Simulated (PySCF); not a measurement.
# Si2H4Cl (SMILES [SiH2][SiH2]Cl): UBP86/6-31G(d) (spherical functions)

Aim: the vertical ionisation energy of Si2H4Cl at UBP86/6-31G* (spherical functions), from 2 runs. Input form: a Python script.

The results are computed with PySCF 2.14.0.

## Step 1: Starting point

The species is Si2H4Cl (7 atoms), meant as a doublet with charge 0. As SMILES, `[SiH2][SiH2]Cl`. The coordinates come from a PBE0-D4/def2-TZVP relaxation. This is one conformer, not always the lowest.

Bond lengths: Si1–Si2 2.324 Å, Si2–Cl3 2.062 Å, Si1–H4 1.487 Å, Si1–H5 1.489 Å, Si2–H6 1.484 Å, Si2–H7 1.486 Å. Angles: Si1–Si2–Cl3 108.2°, Si1–Si2–H6 110.2°, Si1–Si2–H7 113.9°, Cl3–Si2–H6 108.4°, Cl3–Si2–H7 107.1°, Si2–Si1–H4 113.9°, Si2–Si1–H5 113.5°, H6–Si2–H7 108.9°, H4–Si1–H5 110.7°.

## Step 2: A single-point energy at UBP86/6-31G(d) (spherical functions)

File input.py:

```python
# [SiH2][SiH2]Cl
from pyscf import gto, dft

mol = gto.M(
    atom='''
Si    -1.304600     0.197100    -0.490100
Si     0.776300    -0.077600     0.507200
Cl     0.893700    -2.004700     1.231800
H     -1.568700    -0.750400    -1.605500
H     -1.580900     1.597700    -0.913100
H      0.925300     0.861100     1.647000
H      1.920200     0.108800    -0.423000
''',
    verbose=3,
    max_memory=1860,
    basis='6-31g*',
    spin=1,
)

mf = dft.UKS(mol)
mf.xc = 'bp86'
mf.conv_tol = 1e-10
mf.grids.level = 7
mf.kernel()
if not mf.converged:
    mf = mf.newton().run(mf.mo_coeff, mf.mo_occ)

e_tot = mf.e_tot
print('Final energy', e_tot)
```

On the command line:

```
$ OMP_NUM_THREADS=1 python input.py
```

What it wrote:

```text
converged SCF energy = -1041.61598859314  <S^2> = 0.75276775  2S+1 = 2.0027658
Final energy -1041.615988593144
```

Wall time 39 s (1 thread of Arm Neoverse V1, shared host); peak memory 0.37 GiB.

## Step 3: The singlet cation

File input.py:

```python
from pyscf import gto, dft

molecule = gto.Mole()
molecule.atom = '''
Si      -1.304600       0.197100      -0.490100
Si       0.776300      -0.077600       0.507200
Cl       0.893700      -2.004700       1.231800
H       -1.568700      -0.750400      -1.605500
H       -1.580900       1.597700      -0.913100
H        0.925300       0.861100       1.647000
H        1.920200       0.108800      -0.423000
'''
molecule.charge = 1
molecule.max_memory = 1860
molecule.verbose = 4
molecule.basis = '6-31g*'
molecule.build()

mf = dft.RKS(molecule)
mf.xc = 'bp86'
mf.grids.level = 7
mf.conv_tol = 1e-10
mf.kernel()
if not mf.converged:
    mf = mf.newton().run(mf.mo_coeff, mf.mo_occ)

e_tot = mf.e_tot
print('Final energy', e_tot)
```

On the command line:

```
$ OMP_NUM_THREADS=1 python input.py
```

What it wrote:

```text
PySCF version 2.14.0

[INPUT] num. atoms = 7
[INPUT] num. electrons = 48
[INPUT] charge = 1
[INPUT] spin (= nelec alpha-beta = 2S) = 0
[INPUT] symmetry False subgroup None
[INPUT] Mole.unit = angstrom
[INPUT] Symbol           X                Y                Z      unit          X                Y                Z       unit  Magmom
[INPUT]  1 Si    -1.304600000000   0.197100000000  -0.490100000000 AA   -2.465336702108   0.372465019152  -0.926154773649 Bohr   0.0
[INPUT]  2 Si     0.776300000000  -0.077600000000   0.507200000000 AA    1.466994390500  -0.146642747266   0.958469090379 Bohr   0.0
[INPUT]  3 Cl     0.893700000000  -2.004700000000   1.231800000000 AA    1.688848237524  -3.788333961916   2.327764640239 Bohr   0.0
[INPUT]  4 H     -1.568700000000  -0.750400000000  -1.605500000000 AA   -2.964413371605  -1.418050483874  -3.033955292989 Bohr   0.0
[INPUT]  5 H     -1.580900000000   1.597700000000  -0.913100000000 AA   -2.987468030325   3.019215429218  -1.725508924340 Bohr   0.0
[INPUT]  6 H      0.925300000000   0.861100000000   1.647000000000 AA    1.748563583060   1.627243165863   3.112378927159 Bohr   0.0
[INPUT]  7 H      1.920200000000   0.108800000000  -0.423000000000 AA    3.628652104390   0.205602202353  -0.799354150691 Bohr   0.0

nuclear repulsion = 181.627483084074
number of shells = 32
number of NR pGTOs = 169
number of NR cGTOs = 62
basis = 6-31g*
ecp = {}

******** <class 'pyscf.dft.rks.RKS'> ********
method = RKS
initial guess = minao
damping factor = 0
level_shift factor = 0
DIIS = <class 'pyscf.scf.diis.CDIIS'>
diis_start_cycle = 1
diis_space = 8
diis_damp = 0
SCF conv_tol = 1e-10
SCF conv_tol_grad = None
SCF max_cycles = 50
direct_scf = True
direct_scf_tol = 1e-13
XC library pyscf.dft.libxc version 7.0.0
    S. Lehtola, C. Steigemann, M. J.T. Oliveira, and M. A.L. Marques.,  SoftwareX 7, 1–5 (2018)
XC functionals = bp86
    A. D. Becke.,  Phys. Rev. A 38, 3098 (1988)
    J. P. Perdew.,  Phys. Rev. B 33, 8822 (1986)
radial grids:
    Treutler-Ahlrichs [JCP 102, 346 (1995); DOI:10.1063/1.469408] (M4) radial grids

becke partition: Becke, JCP 88, 2547 (1988); DOI:10.1063/1.454033
pruning grids: <function nwchem_prune>
grids dens level: 7
symmetrized grids: False
atomic radii adjust function: <function treutler_atomic_radii_adjust>
small_rho_cutoff = 0
Set gradient conv threshold to 1e-05
Initial guess from minao.
tot grids = 459904
init E= -1041.60183220034
  HOMO = -0.300416082551684  LUMO = -0.183456590427822  gap/eV = 3.18263
cycle= 1 E= -1041.23954370497  delta_E= 0.362  |g|= 0.359  |ddm|= 2.34
  HOMO = -0.3979250713953  LUMO = -0.387523269666856  gap/eV = 0.28305
cycle= 2 E= -1039.79750161717  delta_E= 1.44  |g|= 1.51  |ddm|= 2.85
  HOMO = -0.488580958136934  LUMO = -0.40711486443865  gap/eV = 2.21681
cycle= 3 E= -1041.28219707046  delta_E= -1.48  |g|= 0.196  |ddm|= 2.63
  HOMO = -0.456308698549392  LUMO = -0.406934878129606  gap/eV = 1.34353
cycle= 4 E= -1041.2977445318  delta_E= -0.0155  |g|= 0.0608  |ddm|= 0.36
  HOMO = -0.447770914080692  LUMO = -0.42392407847018  gap/eV = 0.64891
cycle= 5 E= -1041.29960418653  delta_E= -0.00186  |g|= 0.0165  |ddm|= 0.198
  HOMO = -0.449405306983847  LUMO = -0.422657652271667  gap/eV = 0.72784
cycle= 6 E= -1041.29973184723  delta_E= -0.000128  |g|= 0.0069  |ddm|= 0.0582
  HOMO = -0.449272551354591  LUMO = -0.422893963413075  gap/eV = 0.71780
cycle= 7 E= -1041.29975499408  delta_E= -2.31e-05  |g|= 0.00351  |ddm|= 0.0266
  HOMO = -0.449384200789082  LUMO = -0.422575842415198  gap/eV = 0.72949
cycle= 8 E= -1041.29976225358  delta_E= -7.26e-06  |g|= 0.0003  |ddm|= 0.00937
  HOMO = -0.449383437973981  LUMO = -0.422599954581515  gap/eV = 0.72882
cycle= 9 E= -1041.29976229664  delta_E= -4.31e-08  |g|= 4.81e-05  |ddm|= 0.00076
  HOMO = -0.449381132450066  LUMO = -0.422603399470237  gap/eV = 0.72866
cycle= 10 E= -1041.29976229765  delta_E= -1.02e-09  |g|= 1.53e-05  |ddm|= 0.000114
  HOMO = -0.449379702878282  LUMO = -0.422603398998274  gap/eV = 0.72862
cycle= 11 E= -1041.29976229775  delta_E= -9.96e-11  |g|= 4.19e-06  |ddm|= 4.39e-05
  HOMO = -0.449380927213614  LUMO = -0.422602807553932  gap/eV = 0.72867
Extra cycle  E= -1041.29976229773  delta_E= 2.11e-11  |g|= 7.69e-06  |ddm|= 3.37e-05
converged SCF energy = -1041.29976229773
Final energy -1041.2997622977325
```

Run time: 26 s. Hardware: 1 thread of Arm Neoverse V1, shared host; peak memory 0.35 GiB.

## Step 4: What came out

Level: UBP86/6-31G* (spherical functions).

| quantity | value |
| --- | --- |
| doublet Si2H4Cl: total energy | -1041.61599 Eh |
| doublet Si2H4Cl: dipole moment | 1.64 D |
| doublet Si2H4Cl: HOMO energy (highest over α and β) | -5.49 eV |
| doublet Si2H4Cl: LUMO energy (lowest over α and β) | -3.87 eV |
| doublet Si2H4Cl: ⟨S²⟩ | 0.753 |
| singlet cation: total energy | -1041.29976 Eh |
| singlet cation: HOMO energy | -12.23 eV |
| singlet cation: LUMO energy | -11.50 eV |
| singlet cation: HOMO–LUMO gap | 0.73 eV |
| vertical ionisation energy (to the singlet cation) | 8.605 eV |

**Reading.** Removing an electron at fixed nuclei costs 8.60 eV (830 kJ/mol). Only the singlet of the ionised species was computed; a triplet could lie lower. Mulliken charges (doublet Si2H4Cl) run from -0.22 on Cl3 to +0.25 on Si2. Mulliken charges (singlet cation) run from -0.10 on Cl3 to +0.53 on Si1; they depend strongly on the basis.
